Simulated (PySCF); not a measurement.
C₂H₆S, triplet, at the geometry of the source list (a higher spin typed on purpose: for a closed-shell molecule this is an excited state); CAMB3LYP/def2-SV(P) run with PySCF.

PySCF was given this input:
```python
from pyscf import gto, scf, dft

mol = gto.M(
    atom='''
C    -0.796400    0.530100    0.058400
C     0.097000   -0.677100   -0.148800
S     1.717100   -0.490700    0.676100
H    -1.760700    0.360400   -0.415800
H    -0.347600    1.420800   -0.377000
H    -0.954600    0.706700    1.119700
H    -0.337100   -1.569400    0.301600
H     0.279900   -0.866700   -1.206700
H     2.102400    0.586000   -0.007400
''',
    basis='def2-sv(p)',
    charge=0,
    spin=2,
    verbose=4,
)

mf = dft.UKS(mol)
mf.xc = 'camb3lyp'
mf.kernel()
mf.analyze()
```

### Question
What does PySCF print? Leave out banner, timings and long lists.

### Answer

```
PySCF version 2.14.0

[INPUT] verbose = 4
[INPUT] num. atoms = 9
[INPUT] num. electrons = 34
[INPUT] charge = 0
[INPUT] spin (= nelec alpha-beta = 2S) = 2
[INPUT] symmetry False subgroup None
[INPUT] Mole.unit = angstrom
[INPUT] Symbol           X                Y                Z      unit          X                Y                Z       unit  Magmom
[...]
nuclear repulsion = 107.673407902493
number of shells = 32
number of NR pGTOs = 108
number of NR cGTOs = 58
basis = def2-sv(p)
ecp = {}

******** <class 'pyscf.dft.uks.UKS'> ********
method = UKS
initial guess = minao
damping factor = 0
level_shift factor = 0
DIIS = <class 'pyscf.scf.diis.CDIIS'>
diis_start_cycle = 1
diis_space = 8
diis_damp = 0
SCF conv_tol = 1e-09
SCF conv_tol_grad = None
SCF max_cycles = 50
direct_scf = True
direct_scf_tol = 1e-13
number electrons alpha = 18  beta = 16
XC library pyscf.dft.libxc version 7.1.2
    S. Lehtola, C. Steigemann, M. J. T. Oliveira, and M. A. L. Marques,  SoftwareX 7, 1–5 (2018)
XC functionals = camb3lyp
    T. Yanai, D. P. Tew, and N. C. Handy,  Chem. Phys. Lett. 393, 51 (2004)
radial grids:
    Treutler-Ahlrichs [JCP 102, 346 (1995); DOI:10.1063/1.469408] (M4) radial grids

becke partition: Becke, JCP 88, 2547 (1988); DOI:10.1063/1.454033
pruning grids: <function nwchem_prune>
grids dens level: 3
symmetrized grids: False
atomic radii adjust function: <function treutler_atomic_radii_adjust>
small_rho_cutoff = 0
Set gradient conv threshold to 3.16228e-05
tot grids = 105968
init E= -477.876097399587

cycle= 1 E= -477.538596724904  delta_E= 0.338  |g|= 0.157  |ddm|= 4.74

cycle= 2 E= -477.553011294724  delta_E= -0.0144  |g|= 0.109  |ddm|= 0.797

cycle= 3 E= -477.560163961651  delta_E= -0.00715  |g|= 0.0319  |ddm|= 0.252

cycle= 4 E= -477.561478203248  delta_E= -0.00131  |g|= 0.0125  |ddm|= 0.303

cycle= 5 E= -477.561940867609  delta_E= -0.000463  |g|= 0.00654  |ddm|= 0.243

cycle= 6 E= -477.562196075522  delta_E= -0.000255  |g|= 0.0054  |ddm|= 0.215

cycle= 7 E= -477.562346662168  delta_E= -0.000151  |g|= 0.00318  |ddm|= 0.182

cycle= 8 E= -477.562448140611  delta_E= -0.000101  |g|= 0.00199  |ddm|= 0.189

cycle= 9 E= -477.562485538227  delta_E= -3.74e-05  |g|= 0.000627  |ddm|= 0.143

cycle= 10 E= -477.562489362651  delta_E= -3.82e-06  |g|= 0.000274  |ddm|= 0.039

cycle= 11 E= -477.562489811761  delta_E= -4.49e-07  |g|= 9.02e-05  |ddm|= 0.0147

cycle= 12 E= -477.56248983949  delta_E= -2.77e-08  |g|= 2.47e-05  |ddm|= 0.00284

cycle= 13 E= -477.562489841147  delta_E= -1.66e-09  |g|= 1.06e-05  |ddm|= 0.000554

cycle= 14 E= -477.562489841231  delta_E= -8.38e-11  |g|= 7.56e-06  |ddm|= 0.000453

Extra cycle  E= -477.562489841315  delta_E= -8.44e-11  |g|= 6.69e-06  |ddm|= 8.52e-05
converged SCF energy = -477.562489841315  <S^2> = 2.0050172  2S+1 = 3.0033429
**** SCF Summaries ****
Total Energy =                        -477.562489841315028
Nuclear Repulsion Energy =             107.673407902492755
One-electron Energy =                 -868.462715251178906
Two-electron Energy =                  283.226817507371095
Two-electron Coulomb Energy =          321.936258227009148
DFT Exchange-Correlation Energy =      -38.709440719638060
**** MO energy ****
                             alpha | beta                alpha | beta
[...]
To work with the spin densities directly, `use mulliken_meta_spin()` only printing them here.

 ** Mulliken spin pop alpha/beta on meta-lowdin orthogonal AOs **
 ** Mulliken Spin Density (per AO)  **
spin_pop of  0 C 1s       -0.00000
spin_pop of  0 C 2s        0.00751
spin_pop of  0 C 3s        0.00021
spin_pop of  0 C 2px       0.00789
spin_pop of  0 C 2py       0.02217
spin_pop of  0 C 2pz       0.00047
spin_pop of  0 C 3px       0.00103
spin_pop of  0 C 3py       0.00095
spin_pop of  0 C 3pz       0.00013
spin_pop of  0 C 3dxy      0.00004
spin_pop of  0 C 3dyz      0.00012
spin_pop of  0 C 3dz^2     0.00002
spin_pop of  0 C 3dxz      0.00002
spin_pop of  0 C 3dx2-y2    0.00002
spin_pop of  1 C 1s        0.00000
spin_pop of  1 C 2s        0.07695
spin_pop of  1 C 3s        0.00279
spin_pop of  1 C 2px       0.05965
spin_pop of  1 C 2py       0.00429
spin_pop of  1 C 2pz       0.01311
spin_pop of  1 C 3px       0.00243
spin_pop of  1 C 3py       0.00028
spin_pop of  1 C 3pz       0.00085
spin_pop of  1 C 3dxy      0.00020
spin_pop of  1 C 3dyz      0.00013
spin_pop of  1 C 3dz^2     0.00021
spin_pop of  1 C 3dxz     -0.00004
spin_pop of  1 C 3dx2-y2   -0.00000
spin_pop of  2 S 1s        0.00000
spin_pop of  2 S 2s        0.00000
spin_pop of  2 S 3s        0.02185
spin_pop of  2 S 4s        0.00075
spin_pop of  2 S 2px       0.00004
spin_pop of  2 S 2py       0.00005
spin_pop of  2 S 2pz       0.00005
spin_pop of  2 S 3px       0.39925
spin_pop of  2 S 3py       0.48153
spin_pop of  2 S 3pz       0.43155
spin_pop of  2 S 4px       0.00851
spin_pop of  2 S 4py       0.00463
spin_pop of  2 S 4pz       0.00035
spin_pop of  2 S 3dxy     -0.00005
spin_pop of  2 S 3dyz      0.00160
spin_pop of  2 S 3dz^2     0.00070
spin_pop of  2 S 3dxz      0.00829
spin_pop of  2 S 3dx2-y2    0.00802
spin_pop of  3 H 1s        0.00344
spin_pop of  3 H 2s        0.00009
spin_pop of  4 H 1s        0.00678
spin_pop of  4 H 2s        0.00921
spin_pop of  5 H 1s        0.00586
spin_pop of  5 H 2s        0.00330
spin_pop of  6 H 1s       -0.00594
spin_pop of  6 H 2s        0.01067
spin_pop of  7 H 1s        0.03569
spin_pop of  7 H 2s        0.01313
spin_pop of  8 H 1s        0.28890
spin_pop of  8 H 2s        0.06034
 ** Mulliken Spin Density (per atom)  **
spin density of  0 C =      0.04057
spin density of  1 C =      0.16084
spin density of  2 S =      1.36712
spin density of  3 H =      0.00353
spin density of  4 H =      0.01599
spin density of  5 H =      0.00916
spin density of  6 H =      0.00473
spin density of  7 H =      0.04882
spin density of  8 H =      0.34923
 ** Mulliken pop alpha/beta on meta-lowdin orthogonal AOs **
 ** Mulliken pop       alpha | beta **
In total            18.00000 | 16.00000
 ** Mulliken atomic charges   ( Nelec_alpha | Nelec_beta ) **
charge of  0C =     -0.27663  (     3.15860      3.11803 )
charge of  1C =     -0.27818  (     3.21951      3.05867 )
charge of  2S =      0.30069  (     8.53322      7.16610 )
charge of  3H =      0.10495  (     0.44929      0.44576 )
charge of  4H =      0.08460  (     0.46570      0.44971 )
charge of  5H =      0.08419  (     0.46249      0.45332 )
charge of  6H =      0.09466  (     0.45504      0.45030 )
charge of  7H =      0.08476  (     0.48203      0.43321 )
charge of  8H =     -0.19903  (     0.77413      0.42490 )
Dipole moment(X, Y, Z, Debye): -1.02773, -0.50666, -0.07873
```
